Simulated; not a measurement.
# Data sheet: TiPbO3 (DFT)

TiPbO$_{3}$:
Space group Pm-3m (No. 221); a = 3.935 Å, b = 3.935 Å, c = 3.935 Å, α = 90.00°, β = 90.00°, γ = 90.00°

```
atom  site  symmetry       x       y       z
----  ----  --------  ------  ------  ------
Pb      1a      m-3m  0.0000  0.0000  0.0000
Ti      1b      m-3m  0.5000  0.5000  0.5000
O       3c    4/mm.m  0.0000  0.5000  0.5000
```

Space group Pm-3m (No. 221), cubic perovskite; conventional cell a = 3.9351 Å, b = 3.9351 Å, c = 3.9351 Å, α = 90.00°, β = 90.00°, γ = 90.00°.

Method: the unnamed program at the r²SCAN level (PAW). Structure relaxed to zero pressure with the same functional. Other levels are named where they apply.

Cell and energy:

| Quantity | Result |
|---|---|
| Volume per atom | 12.19 Å³ |
| Density | 8.26 g/cm³ |
| Formation energy from the elements (no fitted shifts) | -2.49 eV/atom |

Electronic structure:

| Item | Result |
|---|---|
| Band gap | 1.92 eV (smallest direct gap 1.92 eV) |
| Valence-band maximum | at X |
| Conduction-band minimum | at Γ |
| Electron effective mass, band 1 of 3 at the edge | 1.0 along [110], 0.78 along [111] (mₑ) |
| Electron effective mass, band 2 of 3 at the edge | 0.48 along [100], 0.88 along [110], 0.68 along [111] (mₑ) |
| Electron effective mass, band 3 of 3 at the edge | 0.48 along [100], 0.48 along [110], 0.68 along [111] (mₑ) |
| Electron effective mass with spin–orbit coupling, band 1 of 2 at the edge | 1.5 along [100], 0.95 along [110], 0.75 along [111] (mₑ) |
| Electron effective mass with spin–orbit coupling, band 2 of 2 at the edge | 0.48 along [100], 0.57 along [110], 0.68 along [111] (mₑ) |
| Hole effective mass | 0.24, 0.76, 0.76 mₑ (principal values) |
| Hole effective mass with spin–orbit coupling | 0.23, 0.75, 0.75 mₑ (principal values) |
| HSE06 gap on the r²SCAN cell | 2.72 eV |
| Gap with spin–orbit coupling | 1.88 eV |

Mechanics:

| Item | Value |
|---|---|
| Bulk modulus (Birch–Murnaghan fit) | 193 GPa |
| Pressure derivative B′ | 4.4 |
| Elastic constants (relaxed ions, GPa) | C11 = 320, C12 = 129, C44 = 109 |
| Mechanical stability | stable (all eigenvalues of C positive) |
| Hill bulk and shear moduli | 193 and 103 GPa |
| Young's modulus | 263 GPa |
| Poisson's ratio | 0.27 |
| Debye temperature from the elastic constants | 509 K |

Dielectric response:

| Property | Result |
|---|---|
| Electronic dielectric constant ε∞ (DFPT) | 7.59 |
| Born charges (a third of the trace) | Pb +3.87, Ti +7.09, O -3.65 e |

Phonons:

| Property | Value |
|---|---|
| Highest zone-centre frequency (without LO–TO term) | 60.2 meV |
| Zone-centre stability | unstable, softest mode 172i cm⁻¹ |
| Dynamical stability on the path | unstable, down to 174i cm⁻¹ |

Charges:

| Item | Value |
|---|---|
| Bader charges | Pb +1.45, Ti +2.35, O -1.27 e |

Measured values beside these (the calculation is for a static lattice, so differences also hold thermal and zero-point effects unless the basis says static lattice):

| quantity | measured | r²SCAN | basis and source |
|---|---|---|---|
| a (Å) | 3.930 | 3.935 | 0 K or low temperature; 0 K; cubic phase extrapolated to 0 K; as given in D. I. Bilc, R. Orlando, R. Shaltaf et al., Physical Review B (2008), arXiv:0805.0753 |

This is a known high-temperature phase of the composition, computed here at zero pressure and temperature. The cell was relaxed with r²SCAN under the symmetry of its start. The run is not spin-polarised. The references are the lowest solids computed at this level, not always the standard phases (solids in place of the gases). Scalar-relativistic: spin–orbit coupling is off unless named, which matters more the heavier the elements.

Potentials: the later of the program's two PAW sets.
